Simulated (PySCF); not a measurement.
**H2S: fields and orbitals**

For H2S, the scripts below localise its valence orbitals, measure its response to a uniform field, analyse its density (charges, bond critical points, surface potential), compute its lowest excited states and pull one bond apart with RHF, UHF and CASSCF.

Computed with PySCF 2.14.0. Level: levels as typed in each script, gas phase, geometry from GFN2-xTB.

**The experiment to reproduce.**

For the gas, Raman spectroscopy puts the symmetric stretch ν₁ at 2602 cm⁻¹ at room temperature, in a natural fluid inclusion that also holds CH₄, CO₂ and N₂ [3]. Infrared absorption of H₂S diluted in SF₆ has its characteristic peak at 2625 cm⁻¹ [2]. The first is assigned to ν₁ but lies roughly 10 cm⁻¹ below the value of the isolated molecule, as expected for a dense gas mixture. The second is a maximum within the rotational structure, not a band origin, and does not separate the symmetric from the antisymmetric stretch.

In ice at 10 K, H₂S formed from SO₂ and H atoms absorbs at 2559 cm⁻¹ [1]. A small band at 1860 cm⁻¹ in the deuterium experiment is assigned to the D–S stretch of solid D₂S [1]. Both belong to molecules with neighbours, which lower the stretching frequency, so the gas values suit a free-molecule calculation better. Harmonic S–H frequencies should be expected roughly 4% above the measured fundamentals.

Photofragment excitation of jet-cooled H₂S in argon gives a single rovibronic line, 0₀₀–1₁₀ (upper–lower), at 71877.7 cm⁻¹, and a feature dominated by 1₁₀–0₀₀ at 71916.5 cm⁻¹ [4]. The rotationless band origin lies between them. These lines test energy differences between specific levels, not a vertical excitation energy.

Sources

[1] "Chemical pathways of SO2 with hydrogen atoms on interstellar ice analogues" (2024, arXiv:2411.09129)
[2] "Electrochemical and Infrared Absorption Spectroscopy Detection of SF6 Decomposition Products" (2017, doi:10.3390/s17112627)
[3] "Phase transitions in natural C-O-H-N-S fluid inclusions - implications for gas mixtures and the behavior of solid H2S at low temperatures" (2021, doi:10.1038/s41467-021-27269-6)
[4] "Rotational and nuclear-spin level dependent photodissociation dynamics of H2S" (2021, doi:10.1038/s41467-021-24782-6)

Compared below:

From NIST CCCBDB Release 22 (SRD 101), experimental dipoles, for the gas of H2S: dipole moment 0.977 D.

How close the calculation comes is told below.

### 1 The system as given

SMILES `S`, 3 atoms, charge 0, spin multiplicity 1.

Bond lengths: S1–H2 1.327 Å, S1–H3 1.327 Å. Angles: H2–S1–H3 92.4°.

Coordinates:

```
S     0.0000   -0.1021    0.0000
H     0.9574    0.8165    0.0000
H    -0.9574    0.8166    0.0000
```

### 2 Localised orbitals (r2SCAN/def2-tzvp)

input.py

```python
import numpy as np
from pyscf import gto, scf, dft, lo
from pyscf.data.elements import chemcore

def solve(mol, dm0=None, hcore=None):
    mf = (dft.UKS if mol.spin else dft.RKS)(mol, xc='r2scan')
    mf.grids.level = 3
    mf = mf.density_fit(auxbasis='def2-universal-jkfit')
    mf.conv_tol, mf.max_cycle = 1e-8, 80
    if hcore is not None:
        mf.get_hcore = lambda *args: hcore
    mf.kernel(dm0)
    if not mf.converged:
        mf = mf.newton().run(mf.mo_coeff, mf.mo_occ, max_cycle=30)
    assert mf.converged, 'SCF not converged'
    return mf

mol = gto.M(atom='''
S      0.00000    -0.10207     0.00000
H      0.95743     0.81655     0.00000
H     -0.95740     0.81657     0.00000
''', basis='def2-tzvp', charge=0, spin=0, verbose=4)
mf = solve(mol)
occ_all = mf.mo_coeff[:, mf.mo_occ > 0]
occ = occ_all[:, chemcore(mol):]
loc = lo.ibo.ibo(mol, occ, iaos=lo.iao.iao(mol, occ_all))
fock, s = mf.get_fock(), mf.get_ovlp()
ortho = lo.orth_ao(mol, 'meta_lowdin')
ortho = lo.vec_lowdin(lo.iao.iao(mol, occ_all), s)
labels = lo.iao.reference_mol(mol).ao_labels(fmt=None)
vir = lo.vvo.livvo(mol, occ_all, mf.mo_coeff[:, mf.mo_occ == 0])
both = np.hstack([loc, vir])
p = (ortho.T @ s @ both) ** 2
pop = np.array([p[[l[0] == a for l in labels]].sum(0) for a in range(mol.natm)])
spd = np.array([[p[[l[0] == a and l[2][-1] == k for l in labels]].sum(0) for k in 'spd'] for a in range(mol.natm)])
eps = np.einsum('pi,pq,qi->i', both, fock, both)
for i in np.argsort(eps):
    top = np.argsort(-pop[:, i])[:3]
    print('%3d %s %9.4f Eh ' % (i + 1, 'occ' if i < loc.shape[1] else 'vir', eps[i]), '  '.join('%s%d %.3f' % (mol.atom_symbol(a), a + 1, pop[a, i]) for a in top))
np.savez('result.npz', c=both, nocc=loc.shape[1], pop=pop, spd=spd, eps=eps, e=mf.e_tot)
```

Started as:

```bash
OMP_NUM_THREADS=1 python input.py
```

The log of the run:

```text
[ENV] PYSCF_TMPDIR <dir>
[ENV] PYSCF_MAX_MEMORY 1650
[INPUT] verbose = 4
[INPUT] num. atoms = 3
[INPUT] num. electrons = 18
[INPUT] charge = 0
[INPUT] spin (= nelec alpha-beta = 2S) = 0
[INPUT] symmetry False subgroup None
[INPUT] Mole.unit = angstrom
[INPUT] Symbol           X                Y                Z      unit          X                Y                Z       unit  Magmom
[INPUT]  1 S      0.000000000000  -0.102070000000   0.000000000000 AA    0.000000000000  -0.192884345534   0.000000000000 Bohr   0.0
[INPUT]  2 H      0.957430000000   0.816550000000   0.000000000000 AA    1.809280483442   1.543055867014   0.000000000000 Bohr   0.0
[INPUT]  3 H     -0.957400000000   0.816570000000   0.000000000000 AA   -1.809223791659   1.543093661536   0.000000000000 Bohr   0.0

nuclear repulsion = 13.0386901371768
number of shells = 21
number of NR pGTOs = 79
number of NR cGTOs = 49
basis = def2-tzvp
ecp = {}

******** <class 'pyscf.df.df_jk.DFRKS'> ********
method = DFRKS
initial guess = minao
damping factor = 0
level_shift factor = 0
DIIS = <class 'pyscf.scf.diis.CDIIS'>
diis_start_cycle = 1
diis_space = 8
diis_damp = 0
SCF conv_tol = 1e-08
SCF conv_tol_grad = None
SCF max_cycles = 80
direct_scf = False
XC library pyscf.dft.libxc version 7.0.0
    S. Lehtola, C. Steigemann, M. J.T. Oliveira, and M. A.L. Marques.,  SoftwareX 7, 1–5 (2018)
XC functionals = r2scan
    J. W. Furness, A. D. Kaplan, J. Ning, J. P. Perdew, and J. Sun.,  J. Phys. Chem. Lett. 11, 8208-8215 (2020)
    J. W. Furness, A. D. Kaplan, J. Ning, J. P. Perdew, and J. Sun.,  J. Phys. Chem. Lett. 11, 9248-9248 (2020)
    J. W. Furness, A. D. Kaplan, J. Ning, J. P. Perdew, and J. Sun.,  J. Phys. Chem. Lett. 11, 8208-8215 (2020)
    J. W. Furness, A. D. Kaplan, J. Ning, J. P. Perdew, and J. Sun.,  J. Phys. Chem. Lett. 11, 9248-9248 (2020)
radial grids:
    Treutler-Ahlrichs [JCP 102, 346 (1995); DOI:10.1063/1.469408] (M4) radial grids

becke partition: Becke, JCP 88, 2547 (1988); DOI:10.1063/1.454033
pruning grids: <function nwchem_prune at 0x7f395d65f740>
grids dens level: 3
symmetrized grids: False
atomic radii adjust function: <function treutler_atomic_radii_adjust at 0x7f395d65fce0>
small_rho_cutoff = 0
Set gradient conv threshold to 0.0001
Initial guess from minao.
tot grids = 38496
init E= -399.311189733993
  HOMO = -0.290846364517936  LUMO = -0.0286941937118677  gap/eV = 7.13352
cycle= 1 E= -399.363827028732  delta_E= -0.0526  |g|= 0.163  |ddm|= 1.09
  HOMO = -0.203163582979631  LUMO = 0.0207043165580139  gap/eV = 6.09176
cycle= 2 E= -399.363590672878  delta_E= 0.000236  |g|= 0.179  |ddm|= 0.377
  HOMO = -0.235959584504421  LUMO = 0.00123083158960924  gap/eV = 6.45428
cycle= 3 E= -399.37253272003  delta_E= -0.00894  |g|= 0.0174  |ddm|= 0.184
  HOMO = -0.238563423713174  LUMO = 0.000177739967078594  gap/eV = 6.49648
cycle= 4 E= -399.372570433141  delta_E= -3.77e-05  |g|= 0.00525  |ddm|= 0.012
  HOMO = -0.238427849720374  LUMO = 0.000220130386299644  gap/eV = 6.49394
cycle= 5 E= -399.372578951384  delta_E= -8.52e-06  |g|= 0.00101  |ddm|= 0.00437
  HOMO = -0.238557031155946  LUMO = 0.000146670134117954  gap/eV = 6.49546
cycle= 6 E= -399.372579255702  delta_E= -3.04e-07  |g|= 3.94e-05  |ddm|= 0.000771
  HOMO = -0.238565189721328  LUMO = 0.000139981429295943  gap/eV = 6.49550
cycle= 7 E= -399.372579256194  delta_E= -4.92e-10  |g|= 2.83e-06  |ddm|= 5.03e-05
  HOMO = -0.238564965533978  LUMO = 0.000140722359841305  gap/eV = 6.49551
Extra cycle  E= -399.372579256195  delta_E= -1.31e-12  |g|= 2.27e-06  |ddm|= 4.44e-06
converged SCF energy = -399.372579256195
 Iterative localization: IB/P4/2x2, 5 iter; Final gradient 9.69e-11
 Iterative localization: IB/P4/2x2, 2 iter; Final gradient 3.38e-10
  2 occ   -0.5087 Eh  S1 0.557  H3 0.443  H2 0.000
  1 occ   -0.5087 Eh  S1 0.557  H2 0.443  H3 0.000
  3 occ   -0.4590 Eh  S1 1.000  H2 0.000  H3 0.000
  4 occ   -0.2388 Eh  S1 1.000  H2 0.000  H3 0.000
  6 vir    0.1084 Eh  H2 0.554  S1 0.446  H3 0.000
  5 vir    0.1084 Eh  H3 0.554  S1 0.446  H2 0.000
```

It took 2.5 s on 1 thread of Intel Xeon Platinum 8488C (Sapphire Rapids), shared host; peak memory 0.21 GiB.

### 3 What the saved matrices give

Intrinsic bond orbitals (IBO), occupied:

- σ bond S1–H3 (S1 56 %, H3 44 %; −13.8 eV)
- σ bond S1–H2 (S1 56 %, H2 44 %; −13.8 eV)
- lone pair on S1 (sp0.6-type) (S1 100 %; −12.5 eV)
- lone pair on S1 (p-type) (S1 100 %; −6.5 eV)

### 4 Response to an electric field (HF/def2-svpd)

input.py

```python
import numpy as np
from pyscf import gto, scf, dft
from pyscf.scf import atom_ks, atom_hf
from scipy.linalg import block_diag

def solve(mol, dm0=None, hcore=None):
    mf = scf.UHF(mol) if mol.spin else scf.RHF(mol)
    mf = mf.density_fit(auxbasis='def2-universal-jkfit')
    mf.conv_tol, mf.max_cycle = 1e-8, 80
    if hcore is not None:
        mf.get_hcore = lambda *args: hcore
    mf.kernel(dm0)
    if not mf.converged:
        mf = mf.newton().run(mf.mo_coeff, mf.mo_occ, max_cycle=30)
    assert mf.converged, 'SCF not converged'
    return mf

mol = gto.M(atom='''
S      0.00000    -0.10207     0.00000
H      0.95743     0.81655     0.00000
H     -0.95740     0.81657     0.00000
''', basis='def2-svpd', charge=0, spin=0, verbose=4)
field = np.array([0.0, 0.005, 0.0])  # atomic units
mol.set_common_orig(mol.atom_charges() @ mol.atom_coords() / mol.atom_charges().sum())
mf = solve(mol)
out = dict(dm0=mf.make_rdm1(), d0=mf.dip_moment(unit='AU'), e0=mf.e_tot)
for name, sign in (('p', 1), ('m', -1)):
    h = mf.get_hcore() + sign * np.einsum('x,xij->ij', field, mol.intor('int1e_r'))
    mi = solve(mol, mf.make_rdm1(), h)
    out.update({'dm' + name: mi.make_rdm1(), 'd' + name: mi.dip_moment(unit='AU'), 'e' + name: mi.e_tot})
# spherically averaged free atoms, for the promolecule
atm = scf.atom_hf.get_atm_nrhf(mol)
pro = block_diag(*[(atm[a[0]][2] * atm[a[0]][3]) @ atm[a[0]][2].T for a in mol._atom])
np.savez('result.npz', pro=pro, **out)
```

Started as:

```bash
OMP_NUM_THREADS=1 python input.py
```

The log of the run:

```text
[ENV] PYSCF_TMPDIR <dir>
[ENV] PYSCF_MAX_MEMORY 1650
[INPUT] verbose = 4
[INPUT] num. atoms = 3
[INPUT] num. electrons = 18
[INPUT] charge = 0
[INPUT] spin (= nelec alpha-beta = 2S) = 0
[INPUT] symmetry False subgroup None
[INPUT] Mole.unit = angstrom
[INPUT] Symbol           X                Y                Z      unit          X                Y                Z       unit  Magmom
[INPUT]  1 S      0.000000000000  -0.102070000000   0.000000000000 AA    0.000000000000  -0.192884345534   0.000000000000 Bohr   0.0
[INPUT]  2 H      0.957430000000   0.816550000000   0.000000000000 AA    1.809280483442   1.543055867014   0.000000000000 Bohr   0.0
[INPUT]  3 H     -0.957400000000   0.816570000000   0.000000000000 AA   -1.809223791659   1.543093661536   0.000000000000 Bohr   0.0

nuclear repulsion = 13.0386901371768
number of shells = 19
number of NR pGTOs = 65
number of NR cGTOs = 43
basis = def2-svpd
ecp = {}

******** <class 'pyscf.df.df_jk.DFRHF'> ********
method = DFRHF
initial guess = minao
damping factor = 0
level_shift factor = 0
DIIS = <class 'pyscf.scf.diis.CDIIS'>
diis_start_cycle = 1
diis_space = 8
diis_damp = 0
SCF conv_tol = 1e-08
SCF conv_tol_grad = None
SCF max_cycles = 80
direct_scf = False
Set gradient conv threshold to 0.0001
Initial guess from minao.
******** <class 'pyscf.df.df.DF'> ********
auxbasis = def2-universal-jkfit
init E= -398.414208808304
  HOMO = -0.315450268306225  LUMO = 0.059244757656943  gap/eV = 10.19597
cycle= 1 E= -398.557120045828  delta_E= -0.143  |g|= 0.191  |ddm|= 1.34
  HOMO = -0.38102197378839  LUMO = 0.0683255067136024  gap/eV = 12.22737
cycle= 2 E= -398.572916086519  delta_E= -0.0158  |g|= 0.0585  |ddm|= 0.249
  HOMO = -0.388011050460049  LUMO = 0.0758522671193331  gap/eV = 12.62236
cycle= 3 E= -398.57432799139  delta_E= -0.00141  |g|= 0.0175  |ddm|= 0.0731
  HOMO = -0.384318634124128  LUMO = 0.0765747765231497  gap/eV = 12.54155
cycle= 4 E= -398.57456781453  delta_E= -0.00024  |g|= 0.00393  |ddm|= 0.0289
  HOMO = -0.385565364246311  LUMO = 0.0763215684281713  gap/eV = 12.56858
cycle= 5 E= -398.574579928887  delta_E= -1.21e-05  |g|= 0.000874  |ddm|= 0.00746
  HOMO = -0.385384724962086  LUMO = 0.0763366551267404  gap/eV = 12.56408
cycle= 6 E= -398.574580593784  delta_E= -6.65e-07  |g|= 0.000189  |ddm|= 0.00227
  HOMO = -0.385440050041864  LUMO = 0.0763289824403022  gap/eV = 12.56538
cycle= 7 E= -398.574580626647  delta_E= -3.29e-08  |g|= 2.98e-05  |ddm|= 0.000541
  HOMO = -0.385438676601437  LUMO = 0.0763302567408868  gap/eV = 12.56537
cycle= 8 E= -398.574580627494  delta_E= -8.47e-10  |g|= 4.89e-06  |ddm|= 7.68e-05
  HOMO = -0.385439386694829  LUMO = 0.0763305446426035  gap/eV = 12.56540
Extra cycle  E= -398.574580627513  delta_E= -1.88e-11  |g|= 2.05e-06  |ddm|= 9.17e-06
converged SCF energy = -398.574580627513
Dipole moment(X, Y, Z, A.U.):  0.00001,  0.44599, -0.00000

******** <class 'pyscf.df.df_jk.DFRHF'> ********
method = DFRHF
initial guess = minao
damping factor = 0
level_shift factor = 0
DIIS = <class 'pyscf.scf.diis.CDIIS'>
diis_start_cycle = 1
diis_space = 8
diis_damp = 0
SCF conv_tol = 1e-08
SCF conv_tol_grad = None
SCF max_cycles = 80
direct_scf = False
Overwritten attributes  get_hcore  of <class 'pyscf.df.df_jk.DFRHF'>
Set gradient conv threshold to 0.0001
******** <class 'pyscf.df.df.DF'> ********
auxbasis = def2-universal-jkfit
init E= -398.5768105838
  HOMO = -0.385993816786048  LUMO = 0.0825245134836976  gap/eV = 12.74903
cycle= 1 E= -398.577075070249  delta_E= -0.000264  |g|= 0.00678  |ddm|= 0.0317
  HOMO = -0.384434816444013  LUMO = 0.0827092356823318  gap/eV = 12.71164
cycle= 2 E= -398.577093437651  delta_E= -1.84e-05  |g|= 0.00175  |ddm|= 0.0148
  HOMO = -0.3849352972311  LUMO = 0.0826562859014262  gap/eV = 12.72382
cycle= 3 E= -398.577095124949  delta_E= -1.69e-06  |g|= 0.000554  |ddm|= 0.00265
  HOMO = -0.38480307068202  LUMO = 0.0826642515833047  gap/eV = 12.72043
cycle= 4 E= -398.577095381677  delta_E= -2.57e-07  |g|= 8.33e-05  |ddm|= 0.00186
  HOMO = -0.3848296864861  LUMO = 0.0826582516191228  gap/eV = 12.72099
cycle= 5 E= -398.577095386934  delta_E= -5.26e-09  |g|= 1.97e-05  |ddm|= 0.000208
  HOMO = -0.384826003324723  LUMO = 0.0826587002949224  gap/eV = 12.72091
Extra cycle  E= -398.577095387189  delta_E= -2.55e-10  |g|= 6.28e-06  |ddm|= 3.97e-05
converged SCF energy = -398.577095387189
Dipole moment(X, Y, Z, A.U.):  0.00001,  0.55996,  0.00000

******** <class 'pyscf.df.df_jk.DFRHF'> ********
method = DFRHF
initial guess = minao
damping factor = 0
level_shift factor = 0
DIIS = <class 'pyscf.scf.diis.CDIIS'>
diis_start_cycle = 1
diis_space = 8
diis_damp = 0
SCF conv_tol = 1e-08
SCF conv_tol_grad = None
SCF max_cycles = 80
direct_scf = False
Set gradient conv threshold to 0.0001
******** <class 'pyscf.df.df.DF'> ********
auxbasis = def2-universal-jkfit
init E= -398.572350671225
  HOMO = -0.384963958883074  LUMO = 0.0633391981033391  gap/eV = 12.19895
cycle= 1 E= -398.572615049536  delta_E= -0.000264  |g|= 0.00684  |ddm|= 0.0317
  HOMO = -0.386649193278994  LUMO = 0.06477261493401  gap/eV = 12.28381
cycle= 2 E= -398.572633357433  delta_E= -1.83e-05  |g|= 0.00177  |ddm|= 0.0153
  HOMO = -0.386146277763277  LUMO = 0.0647681107672282  gap/eV = 12.27001
cycle= 3 E= -398.572635047765  delta_E= -1.69e-06  |g|= 0.000561  |ddm|= 0.00261
  HOMO = -0.386296754109554  LUMO = 0.0648570276072289  gap/eV = 12.27652
cycle= 4 E= -398.572635303493  delta_E= -2.56e-07  |g|= 8.49e-05  |ddm|= 0.00188
  HOMO = -0.386271780951168  LUMO = 0.0648666433174712  gap/eV = 12.27610
cycle= 5 E= -398.572635309178  delta_E= -5.69e-09  |g|= 2.09e-05  |ddm|= 0.000212
  HOMO = -0.386275578207965  LUMO = 0.0648646450236945  gap/eV = 12.27615
Extra cycle  E= -398.572635309483  delta_E= -3.06e-10  |g|= 7.05e-06  |ddm|= 4.49e-05
converged SCF energy = -398.572635309483
Dipole moment(X, Y, Z, A.U.):  0.00001,  0.33214, -0.00000
Spherically averaged atomic HF for {'H', 'S'}

******** <class 'pyscf.scf.atom_hf.AtomSphAverageRHF'> ********
method = AtomSphAverageRHF
initial guess = minao
damping factor = 0
level_shift factor = 0
DIIS = <class 'pyscf.scf.diis.CDIIS'>
diis_start_cycle = 1
diis_space = 8
diis_damp = 0
SCF conv_tol = 1e-09
SCF conv_tol_grad = None
SCF max_cycles = 50
direct_scf = True
direct_scf_tol = 1e-13
atom = S
Set gradient conv threshold to 3.16228e-05
init E= -397.032180429263
cycle= 1 E= -397.064219288434  delta_E= -0.032  |g|=    0  |ddm|= 0.216
cycle= 2 E= -397.064693964795  delta_E= -0.000475  |g|=    0  |ddm|= 0.0952
cycle= 3 E= -397.064729437939  delta_E= -3.55e-05  |g|=    0  |ddm|= 0.0127
cycle= 4 E= -397.064729982719  delta_E= -5.45e-07  |g|=    0  |ddm|= 0.00412
cycle= 5 E= -397.064729983055  delta_E= -3.36e-10  |g|=    0  |ddm|= 5.54e-05
Extra cycle  E= -397.064729983058  delta_E= -3.92e-12  |g|=    0  |ddm|= 7.05e-06
Atomic HF for atom  S  converged. SCF energy = -397.064729983058

******** 1 electron system ********
Atomic HF for atom  H  converged. SCF energy = -0.499278405714347
```

Run time: 0.72 s. Hardware: 1 thread of Intel Xeon Platinum 8488C (Sapphire Rapids), shared host; peak memory 0.18 GiB.

The free atoms at the end serve only for the promolecule density; their printed energies are not used.

### 5 What the saved matrices give

Change of the density in a field of 0.26 V/Å.

The induced dipole is 0.29 D (along the field); α along this axis, from the fields in both directions, is 23 bohr³ (3.4 Å³).

Electrons gather most on S1 (Hirshfeld charge changes by −0.016 e) and leave H2 and H3 alike most (+0.008 e); 0.030 electrons are displaced in all.

[end of part 1 of 4]
